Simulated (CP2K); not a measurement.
# PM6 run of SiS (SMILES [Si-]#[S+])

Aim: the energy change on altering one bond length of SiS at PM6, from 2 runs. 

The results are computed with CP2K 2026.2.

13 further runs of the same task are left out: 10 that didn't finish, 3 set aside as unsound or not needed.

**Measured values to compare with.**

From NIST CCCBDB, for the gas: dipole moment 1.73 D.

How close the calculation comes is told below.

### Step 1. The system as given

SiS: 2 atoms, total charge 0, spin state singlet. SMILES: `[Si-]#[S+]`. Geometry: the measured bond length.

Bond lengths: Si1–S2 1.929 Å.

### Step 2. The energy at PM6

Input file mol.inp:

```
&FORCE_EVAL
 METHOD QUICKSTEP
 &DFT
  CHARGE 0
  MULTIPLICITY 1
  &QS
   METHOD PM6
   EPS_DEFAULT 1.0E-10
   &SE
    &COULOMB
     CUTOFF [angstrom] 50
     RC_RANGE [angstrom] 0
    &END COULOMB
    &EXCHANGE
     CUTOFF [angstrom] 50
     RC_RANGE [angstrom] 0
    &END EXCHANGE
   &END SE
  &END QS
  &POISSON
   PERIODIC NONE
   POISSON_SOLVER ANALYTIC
  &END POISSON
  &SCF
   SCF_GUESS ATOMIC
   EPS_SCF 1.0E-06
   MAX_SCF 100
   ADDED_MOS 4
   &DIAGONALIZATION
    ALGORITHM STANDARD
   &END DIAGONALIZATION
   &MIXING
    METHOD DIRECT_P_MIXING
    ALPHA 0.4
   &END MIXING
  &END SCF
  &PRINT
   &MOMENTS
    PERIODIC F
    REFERENCE COM
    MAX_MOMENT 1
   &END MOMENTS
   &MO ON
    ENERGIES T
    OCCUPATION_NUMBERS T
    NDIGITS 6
    &EACH
     QS_SCF 0
    &END EACH
    ADD_LAST NUMERIC
   &END MO
   &HIRSHFELD OFF
   &END HIRSHFELD
  &END PRINT
 &END DFT
 &SUBSYS
  &CELL
   ABC [angstrom] 16 16 17.9
   PERIODIC NONE
  &END CELL
  &COORD
   Si     8.000000     8.000000     7.985339
   S      8.000000     8.000000     9.914660
  &END COORD
 &END SUBSYS
&END FORCE_EVAL
&GLOBAL
 PROJECT_NAME mol
 RUN_TYPE ENERGY
 PRINT_LEVEL MEDIUM
&END GLOBAL
```

Started as:

```bash
$ OMP_NUM_THREADS=1 cp2k.psmp mol.inp > mol.out
```

The log of the run, shortened:

```text
CP2K| version string:                                       CP2K version 2026.2
[...]
 GLOBAL| Method name                                                        CP2K
[...]
 GLOBAL| Run type                                                         ENERGY
[...]
                             - Atoms:                                          2
[...]
                             - Spherical basis functions:                     18
[...]
 Number of electrons:                                                         10
[...]
     1 P_Mix/Diag. 0.40E+00    0.0     0.96210862        -7.7049379733 -7.70E+00
[...]
    18 DIIS/Diag.  0.42E-06    0.0     0.00000081        -9.0042171940 -4.68E-12
  *** SCF run converged in    18 steps ***
  Core-core repulsion energy [eV]:                            123.96750142654935
  Core Hamiltonian energy [eV]:                              -369.14252592701501
  Two-electron integral energy [eV]:                            0.31562821197007
  Electronic energy [eV]:                                    -368.98471182103003
  Total energy [eV]:                                         -245.01721039448066
  Atomic reference energy [eV]:                               247.75089817947250
  Heat of formation [kcal/mol]:                                63.04034291795688
[...]
 SE_DIPOLE| Moment [Debye]          0.00000000      -0.00000000       3.49338491
 SE_DIPOLE| Derivative [a.u.]       0.00000000       0.00000000       0.00000000
 ENERGY| Total FORCE_EVAL ( QS ) energy [hartree]             -9.004217194027284
[...]
```

Run time: 0.26 s. Hardware: 1 thread of Arm Neoverse V1, shared host.

### Step 3. The distorted shape, same level

Input file run.inp:

```
&GLOBAL
  PROJECT_NAME run
  RUN_TYPE ENERGY
  PRINT_LEVEL MEDIUM
&END GLOBAL

&FORCE_EVAL
  METHOD QS
  &DFT
    &QS
      METHOD PM6
      EPS_DEFAULT 1.0E-10
      &SE
        &COULOMB
          CUTOFF [angstrom] 50
          RC_RANGE [angstrom] 0
        &END COULOMB
        &EXCHANGE
          CUTOFF [angstrom] 50
          RC_RANGE [angstrom] 0
        &END EXCHANGE
      &END SE
    &END QS
    &POISSON
      PERIODIC NONE
      POISSON_SOLVER ANALYTIC
    &END POISSON
    &SCF
      SCF_GUESS ATOMIC
      EPS_SCF 1.0E-06
      MAX_SCF 100
      ADDED_MOS 4
      &DIAGONALIZATION
        ALGORITHM STANDARD
      &END DIAGONALIZATION
      &MIXING
        METHOD DIRECT_P_MIXING
        ALPHA 0.4
      &END MIXING
    &END SCF
    &PRINT
      &MOMENTS
        PERIODIC F
        REFERENCE COM
        MAX_MOMENT 1
      &END MOMENTS
      &MO ON
        ENERGIES T
        OCCUPATION_NUMBERS T
        NDIGITS 6
        &EACH
          QS_SCF 0
        &END EACH
        ADD_LAST NUMERIC
      &END MO
      &HIRSHFELD OFF
      &END HIRSHFELD
    &END PRINT
  &END DFT
  # structure
  &SUBSYS
    # vacuum box
    &CELL
      ABC 16 16 19.5
      PERIODIC NONE
    &END CELL
    &COORD
      Si     8.000000     8.000000     8.013600
      S      8.000000     8.000000    11.486400
    &END COORD
  &END SUBSYS
&END FORCE_EVAL
```

Started as:

```bash
$ OMP_NUM_THREADS=1 cp2k.psmp -i run.inp > run.out 2>&1
```

The log of the run, shortened:

```text
CP2K| version string:                                       CP2K version 2026.2
[...]
 GLOBAL| Method name                                                        CP2K
[...]
 GLOBAL| Run type                                                         ENERGY
[...]
                             - Atoms:                                          2
[...]
                             - Spherical basis functions:                     18
[...]
 Number of electrons:                                                         10
[...]
     1 P_Mix/Diag. 0.40E+00    0.0     0.99985252        -7.8701603778 -7.87E+00
[...]
    30 DIIS/Diag.  0.82E-06    0.0     0.00000096        -8.8053550511 -2.07E-12
  *** SCF run converged in    30 steps ***
  Core-core repulsion energy [eV]:                             84.45164659256899
  Core Hamiltonian energy [eV]:                              -358.29095078297149
  Two-electron integral energy [eV]:                           68.46681580468567
  Electronic energy [eV]:                                    -324.05754288062866
  Total energy [eV]:                                         -239.60589628805968
  Atomic reference energy [eV]:                               247.75089817947250
  Heat of formation [kcal/mol]:                               187.82822058942804
[...]
 SE_DIPOLE| Moment [Debye]         -0.00000000      -0.00000000       7.56782945
 SE_DIPOLE| Derivative [a.u.]       0.00000000       0.00000000       0.00000000
 ENERGY| Total FORCE_EVAL ( QS ) energy [hartree]             -8.805355051074669
[...]
```

Run time: 0.28 s. Hardware: 1 thread of Arm Neoverse V1, shared host.

### Step 4. Results

At PM6:

| quantity | value |
| --- | --- |
| first shape: total energy | -9.00422 Eh |
| first shape: dipole moment | 3.49 D |
| first shape: HOMO energy | -7.91 eV |
| first shape: LUMO energy | -1.58 eV |
| first shape: HOMO–LUMO gap | 6.33 eV |
| first shape: heat of formation | 63.0 kcal/mol |
| distorted shape: total energy | -8.80536 Eh |
| distorted shape: dipole moment | 7.57 D |
| distorted shape: HOMO energy | -7.50 eV |
| distorted shape: LUMO energy | -3.11 eV |
| distorted shape: HOMO–LUMO gap | 4.39 eV |
| distorted shape: heat of formation | 187.8 kcal/mol |
| energy change with the Si1–S2 bond stretched from 1.929 to 3.473 Å | 5.411 eV |

What this shows: One bond (distorted shape) is far stretched, which a spin-restricted single reference describes badly. With the Si1–S2 bond stretched from 1.929 to 3.473 Å the energy rises by 5.41 eV (522 kJ/mol). The first shape isn't relaxed at this level, so the change isn't measured from a minimum. A restricted reference can't describe the breaking bond well at this length. Experiment gives 1.73 D for the dipole moment (NIST CCCBDB), so the computed value is 1.76 D (102 %) too high.
